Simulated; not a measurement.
Results of HSE06 (PAW) for rock-salt ScN.

Settings: plane-wave cutoff 460 eV, 10×10×10 k mesh, Fermi–Dirac smearing 0.01 eV, scalar-relativistic PAW data made under PBE.

Properties against volume:

| V (Å³/atom) | P (GPa) | direct gap at Γ (eV) | smallest gap on the k mesh (eV) |
|---|---|---|---|
| 10.744 | 12.22 | 3.833 | 0.795 |
| 11.027 | 5.67 | 3.795 | 0.853 |
| 11.246 | 1.14 | 3.764 | 0.895 |
| 11.592 | -5.19 | 3.714 | 0.953 |
| 11.875 | -9.67 | 3.671 | 0.996 |

The fundamental gap (0.91 eV at the equilibrium volume, on the SCF mesh) lies elsewhere than Γ–Γ.

Measured, for comparison: band gap 0.9 ± 0.1 eV (temperature not stated, not corrected to a static lattice, indirect Γ-X, sources range from 0.90 to 1.30; as tabulated in Qteish et al. (2006), arXiv:cond-mat/0611435).
